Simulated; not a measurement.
# The chlorine atom (doublet): density functionals in cc-pVQZ, part 2 of 2

Gaussian basis; cc-pVQZ, all electrons in the functionals, frozen cores in the correlation of double hybrids and RPA.

## 11. r2SCAN0 (unrestricted)

File in.yaml:

```yaml
crystal:
  periodic: [false, false, false]
  atoms:
    - {symbol: Cl, position_ang: [0.000000, 0.000000, 0.000000]}
basis:
  gaussian: {orbitals: cc-pVQZ}
magnetization: {spin_polarized: true, initial_magnetization: 1}
hamiltonian: {xc: {name: r2SCAN0}}
```

Run with:

```
dft run in.yaml --threads 1 --pin off --events-out ev --progress --plain --max-ram 2393MiB
```

What it wrote, shortened:

```text
Functional definition: r2SCAN0
  name "r2SCAN0"
  cite "Bursch, Neugebauer, Ehlert & Grimme, J. Chem. Phys. 156, 134105 (2022) doi:10.1063/5.0086040"
  cite "Furness, Kaplan, Ning, Perdew & Sun, J. Phys. Chem. Lett. 11, 8208 (2020) doi:10.1021/acs.jpclett.0c02405"
  cite "Furness, Kaplan, Ning, Perdew & Sun, J. Phys. Chem. Lett. 11, 9248 (2020) doi:10.1021/acs.jpclett.0c03077"
  parent r2scan
[...]
337 factors; their error is unknown
[...]
mean field -12520.71807737 eV, -460.1279024958 hartree, gradient 2.8e-5 eV, S^2 0.756535; 0 other end points of the search recorded, 0 dependent functions left out
reference -12520.71808280 eV, -460.1279026955 hartree; 9, 8 occupied and 50, 51 virtual orbitals, 337 factors
Total energy: -12520.71808280 eV, -460.1279026955 hartree
```

It took 1.2 s on 1 thread of Arm Neoverse V1, shared host.

From the report: ⟨S²⟩ of the determinant 0.757 (pure doublet: 0.75).

## 12. BHLYP (unrestricted)

Edit in.yaml of step 11 so:

```diff
@@ -7,2 +7,2 @@
 magnetization: {spin_polarized: true, initial_magnetization: 1}
-hamiltonian: {xc: {name: r2SCAN0}}
+hamiltonian: {xc: {name: BHLYP}}
```

Launched as before.

What it wrote:

```text
Functional definition: BHLYP
  name "BHLYP"
  cite "Becke, J. Chem. Phys. 98, 1372 (1993) doi:10.1063/1.464304"
  cite "Becke, Phys. Rev. A 38, 3098 (1988) doi:10.1103/PhysRevA.38.3098"
  cite "Lee, Yang & Parr, Phys. Rev. B 37, 785 (1988) doi:10.1103/PhysRevB.37.785"
  parameter a = 0.5
  exchange = (1 - a)*b88_x + a*exact_x
  correlation = lyp_c
337 factors; their error is unknown
mean field evaluation 1: about -12521.6525 eV, gradient 4.5e0 eV
mean field evaluation 2: about -12521.7582 eV, gradient 9.8e-1 eV
mean field evaluation 4: about -12521.7660 eV, gradient 8.6e-2 eV
mean field evaluation 8: about -12521.8111 eV, gradient 3.5e-4 eV
mean field -12521.81113655 eV, -460.1680716797 hartree, gradient 5.3e-5 eV, S^2 0.754721; 0 other end points of the search recorded, 0 dependent functions left out
reference -12521.81124070 eV, -460.1680755074 hartree; 9, 8 occupied and 50, 51 virtual orbitals, 337 factors
Total energy: -12521.81124070 eV, -460.1680755074 hartree
```

It took 0.45 s on 1 thread of Arm Neoverse V1, shared host.

From the report: ⟨S²⟩ of the determinant 0.755 (pure doublet: 0.75).

## 13. CAM-B3LYP (unrestricted)

Edit in.yaml of step 12 so:

```diff
@@ -7,2 +7,2 @@
 magnetization: {spin_polarized: true, initial_magnetization: 1}
-hamiltonian: {xc: {name: BHLYP}}
+hamiltonian: {xc: {name: CAM-B3LYP}}
```

Same command.

What it wrote, shortened:

```text
Functional definition: CAM-B3LYP
  name "CAM-B3LYP"
  cite "Yanai, Tew & Handy, Chem. Phys. Lett. 393, 51 (2004) doi:10.1016/j.cplett.2004.06.011"
  cite "Iikura, Tsuneda, Yanai & Hirao, J. Chem. Phys. 115, 3540 (2001) doi:10.1063/1.1383587"
  cite "Becke, Phys. Rev. A 38, 3098 (1988) doi:10.1103/PhysRevA.38.3098"
  cite "Lee, Yang & Parr, Phys. Rev. B 37, 785 (1988) doi:10.1103/PhysRevB.37.785"
  cite "Vosko, Wilk & Nusair, Can. J. Phys. 58, 1200 (1980) doi:10.1139/p80-159"
[...]
  # Exact exchange under (alpha + beta erf(omega r))/r, Becke's under what is left of 1/r.
[...]
309 factors; their error is unknown
52 factors; integrals over basis functions are off by at most 1.1e-4 eV
[...]
mean field -12522.07515084 eV, -460.1777740258 hartree, gradient 4.0e-5 eV, S^2 0.753340; 0 other end points of the search recorded, 0 dependent functions left out
reference -12522.07522606 eV, -460.1777767901 hartree; 9, 8 occupied and 50, 51 virtual orbitals, 309 factors
Total energy: -12522.07522606 eV, -460.1777767901 hartree
```

It took 0.54 s on 1 thread of Arm Neoverse V1, shared host.

From the report: ⟨S²⟩ of the determinant 0.753 (pure doublet: 0.75).

## 14. wB97X-V (unrestricted)

Edit in.yaml of step 13 so:

```diff
@@ -7,2 +7,2 @@
 magnetization: {spin_polarized: true, initial_magnetization: 1}
-hamiltonian: {xc: {name: CAM-B3LYP}}
+hamiltonian: {xc: {name: wB97X-V}}
```

Same command.

What it wrote, shortened:

```text
Functional definition: wB97X-V
  name "wB97X-V"
  cite "Mardirossian & Head-Gordon, Phys. Chem. Chem. Phys. 16, 9904 (2014) doi:10.1039/C3CP54374A"
  cite "Becke, J. Chem. Phys. 107, 8554 (1997) doi:10.1063/1.475007"
  cite "Vydrov & Van Voorhis, J. Chem. Phys. 133, 244103 (2010) doi:10.1063/1.3521275"
[...]
      + integral(e_c_pw_opposite_spin*poly(b97_u_opposite, cos0, cos1)) + vv10(b, c)
309 factors; their error is unknown
44 factors; integrals over basis functions are off by at most 7.3e-5 eV
[...]
mean field -12519.70293094 eV, -460.0905965526 hartree, gradient 5.5e-5 eV, S^2 0.752914; 0 other end points of the search recorded, 0 dependent functions left out
reference -12519.70293014 eV, -460.0905965234 hartree; 9, 8 occupied and 50, 51 virtual orbitals, 309 factors
Total energy: -12519.70293014 eV, -460.0905965234 hartree
```

It took 1.3 s on 1 thread of Arm Neoverse V1, shared host.

From the report: ⟨S²⟩ of the determinant 0.753 (pure doublet: 0.75).

## 15. wB97M-V (unrestricted)

Edit in.yaml of step 14 so:

```diff
@@ -7,2 +7,3 @@
 magnetization: {spin_polarized: true, initial_magnetization: 1}
-hamiltonian: {xc: {name: wB97X-V}}
+hamiltonian: {xc: {name: wB97M-V}}
+output: {orbitals: {seedname: orbitals}}
```

The command is unchanged.

What it wrote, shortened:

```text
Functional definition: wB97M-V
  name "wB97M-V"
  cite "Mardirossian & Head-Gordon, J. Chem. Phys. 144, 214110 (2016) doi:10.1063/1.4952647"
  cite "Becke, J. Chem. Phys. 107, 8554 (1997) doi:10.1063/1.475007"
  cite "Vydrov & Van Voorhis, J. Chem. Phys. 133, 244103 (2010) doi:10.1063/1.3521275"
  # Of w^i u^j: cxij and so on, Table III.
[...]
  gx(w, u) = 1 - cx + cx01*u + cx10*w
  gss(w, u) = css00 + css04*u^4 + css10*w + css20*w^2 + css43*w^4*u^3
  gos(w, u) = cos00 + cos10*w + (cos20 + cos21*u)*w^2 + (cos60 + cos61*u)*w^6
[...]
      + integral(e_c_pw_mod_opposite_spin*gos(b97_w_opposite, b97_u_opposite)) + vv10(b, c)
300 factors; their error is unknown
44 factors; integrals over basis functions are off by at most 7.3e-5 eV
[...]
mean field -12520.97110791 eV, -460.1372011965 hartree, gradient 2.7e-5 eV, S^2 0.752209; 0 other end points of the search recorded, 0 dependent functions left out
reference -12520.97113219 eV, -460.1372020890 hartree; 9, 8 occupied and 50, 51 virtual orbitals, 300 factors
Total energy: -12520.97113219 eV, -460.1372020890 hartree
```

It took 1.4 s on 1 thread of Arm Neoverse V1, shared host.

From the report: ⟨S²⟩ of the determinant 0.752 (pure doublet: 0.75).

## 16. HSE06 (unrestricted)

Edit in.yaml of step 15 so:

```diff
@@ -7,3 +7,2 @@
 magnetization: {spin_polarized: true, initial_magnetization: 1}
-hamiltonian: {xc: {name: wB97M-V}}
-output: {orbitals: {seedname: orbitals}}
+hamiltonian: {xc: {name: HSE06}}
```

The command is unchanged.

What it wrote, shortened:

```text
Functional definition: HSE06
  name "HSE06"
  cite "Heyd, Scuseria & Ernzerhof, J. Chem. Phys. 118, 8207 (2003) doi:10.1063/1.1564060"
  cite "Krukau, Vydrov, Izmaylov & Scuseria, J. Chem. Phys. 125, 224106 (2006) doi:10.1063/1.2404663"
  cite "Heyd & Scuseria, J. Chem. Phys. 120, 7274 (2004) doi:10.1063/1.1668634"
  cite "Ernzerhof & Perdew, J. Chem. Phys. 109, 3313 (1998) doi:10.1063/1.476928"
  cite "Perdew, Burke & Ernzerhof, Phys. Rev. Lett. 77, 3865 (1996) doi:10.1103/PhysRevLett.77.3865"
  parent pbe
[...]
  # The whole range is PBE's own exchange, as in plane waves. The composition of these papers is wPBEh.
[...]
337 factors; their error is unknown
14 factors; integrals over basis functions are off by at most 2.4e-5 eV
[...]
mean field -12517.26567358 eV, -460.0010289968 hartree, gradient 1.4e-5 eV, S^2 0.754262; 0 other end points of the search recorded, 0 dependent functions left out
reference -12517.26569551 eV, -460.0010298027 hartree; 9, 8 occupied and 50, 51 virtual orbitals, 337 factors
Total energy: -12517.26569551 eV, -460.0010298027 hartree
```

Wall time 0.57 s (1 thread of Arm Neoverse V1, shared host).

From the report: ⟨S²⟩ of the determinant 0.754 (pure doublet: 0.75).

## 17. B2PLYP (unrestricted)

Edit in.yaml of step 16 so:

```diff
@@ -7,2 +7,3 @@
 magnetization: {spin_polarized: true, initial_magnetization: 1}
-hamiltonian: {xc: {name: HSE06}}
+hamiltonian: {xc: {name: B2PLYP}}
+correlation: {electrons: outside_noble_gas}
```

Launched as before.

What it wrote, shortened:

```text
Functional definition: B2PLYP
  name "B2PLYP"
  cite "Grimme, J. Chem. Phys. 124, 034108 (2006) doi:10.1063/1.2148954"
  cite "Becke, Phys. Rev. A 38, 3098 (1988) doi:10.1103/PhysRevA.38.3098"
  cite "Lee, Yang & Parr, Phys. Rev. B 37, 785 (1988) doi:10.1103/PhysRevB.37.785"
[...]
354 factors; integrals over basis functions are off by at most 2.1e-4 eV
[...]
mean field -12516.74953608 eV, -459.9820612933 hartree, gradient 1.3e-6 eV, S^2 0.755485; 0 other end points of the search recorded, 0 dependent functions left out
5 core orbitals not correlated: weight in the atoms' cores, before any rotation towards them, 1.000 or more for the frozen orbitals, at most 0.000 for the correlated occupied ones
reference -12516.74963366 eV, -459.9820648795 hartree; 4, 3 occupied and 50, 51 virtual orbitals, 354 factors
second order -5.73131413 eV of doubles, -0.00000000 eV of singles
Total energy: -12518.29708848 eV, -460.0389327950 hartree
```

Run time: 0.9 s. Hardware: 1 thread of Arm Neoverse V1, shared host.

From the report: ⟨S²⟩ of the determinant 0.755 (pure doublet: 0.75).

## 18. PBE-QIDH (unrestricted)

Edit in.yaml of step 17 so:

```diff
@@ -7,3 +7,3 @@
 magnetization: {spin_polarized: true, initial_magnetization: 1}
-hamiltonian: {xc: {name: B2PLYP}}
+hamiltonian: {xc: {name: PBE-QIDH}}
 correlation: {electrons: outside_noble_gas}
```

Same command.

What it wrote, shortened:

```text
Functional definition: PBE-QIDH
  name "PBE-QIDH"
  cite "Brémond, Sancho-García, Pérez-Jiménez & Adamo, J. Chem. Phys. 141, 031101 (2014) doi:10.1063/1.4890314"
  cite "Perdew, Burke & Ernzerhof, Phys. Rev. Lett. 77, 3865 (1996) doi:10.1103/PhysRevLett.77.3865"
[...]
354 factors; integrals over basis functions are off by at most 2.1e-4 eV
[...]
mean field -12513.61282757 eV, -459.8667893820 hartree, gradient 1.6e-6 eV, S^2 0.757136; 0 other end points of the search recorded, 0 dependent functions left out
5 core orbitals not correlated: weight in the atoms' cores, before any rotation towards them, 1.000 or more for the frozen orbitals, at most 0.000 for the correlated occupied ones
reference -12513.61283424 eV, -459.8667896268 hartree; 4, 3 occupied and 50, 51 virtual orbitals, 354 factors
second order -5.34002730 eV of doubles, -0.00000000 eV of singles
Total energy: -12515.39284334 eV, -459.9322037548 hartree
```

It took 0.84 s on 1 thread of Arm Neoverse V1, shared host.

From the report: ⟨S²⟩ of the determinant 0.757 (pure doublet: 0.75).

## 19. RPA-PBE

File in.yaml:

```yaml
crystal:
  periodic: [false, false, false]
  atoms:
    - {symbol: Cl, position_ang: [0.000000, 0.000000, 0.000000]}
basis:
  gaussian: {orbitals: cc-pVQZ}
magnetization: {spin_polarized: true, initial_magnetization: 1}
hamiltonian: {xc: {name: PBE}}
correlation: {method: rpa, electrons: outside_noble_gas}
```

The command is unchanged.

What it wrote, shortened:

```text
Functional definition: PBE
  name "PBE"
  cite "Perdew, Burke & Ernzerhof, Phys. Rev. Lett. 77, 3865 (1996) doi:10.1103/PhysRevLett.77.3865"
  parent pbe
[...]
354 factors; integrals over basis functions are off by at most 2.1e-4 eV
[...]
mean field -12516.40488361 eV, -459.9693955486 hartree, gradient 4.7e-7 eV, S^2 0.753136; 5 other end points of the search recorded, 0 dependent functions left out
5 core orbitals not correlated: weight in the atoms' cores, before any rotation towards them, 1.000 or more for the frozen orbitals, at most 0.000 for the correlated occupied ones
reference -12503.11054654 eV, -459.4808376725 hartree; 4, 3 occupied and 50, 51 virtual orbitals, 354 factors
Total energy: -12511.96041188 eV, -459.8060642253 hartree
```

Run time: 1.7 s. Hardware: 1 thread of Arm Neoverse V1, shared host.

From the report: ⟨S²⟩ of the determinant 0.753 (pure doublet: 0.75).

## 20. Side by side

```
functional  energy (eV)   ⟨S²⟩    time
     SPW92  -12480.6657  0.752  0.42 s
       PBE  -12516.4049  0.753  0.69 s
      BLYP  -12521.6309  0.753  0.72 s
    revPBE  -12519.3344  0.753  0.69 s
    r2SCAN  -12520.7233  0.756   1.7 s
    B97M-V  -12518.2727  0.754   2.2 s
      PBE0  -12517.4786  0.754  0.48 s
     B3LYP  -12522.0955  0.753  0.45 s
   r2SCANh  -12520.7200  0.756   1.2 s
   r2SCAN0  -12520.7181  0.757   1.2 s
     BHLYP  -12521.8112  0.755  0.45 s
 CAM-B3LYP  -12522.0752  0.753  0.54 s
   wB97X-V  -12519.7029  0.753   1.3 s
   wB97M-V  -12520.9711  0.752   1.4 s
     HSE06  -12517.2657  0.754  0.57 s
    B2PLYP  -12518.2971  0.755   0.9 s
  PBE-QIDH  -12515.3928  0.757  0.84 s
   RPA-PBE  -12511.9604  0.753   1.7 s
```

Orbital levels of the runs that wrote orbitals: PBE HOMO -8.10, LUMO -7.70 eV; PBE0 HOMO -9.59, LUMO -6.24 eV; wB97M-V HOMO -11.94, LUMO -4.04 eV.

## 21. Outcome

The summary covers parts 1 to 2.

| quantity | value |
| --- | --- |
| spread of total energies | 41.4 eV |
| quickest, slowest | SPW92 0.42 s, B97M-V 2.2 s |

What this shows: Total energies of different functionals can't be ranked; only differences within one functional count. These atomic energies are the zero for atomisation energies at the same level.
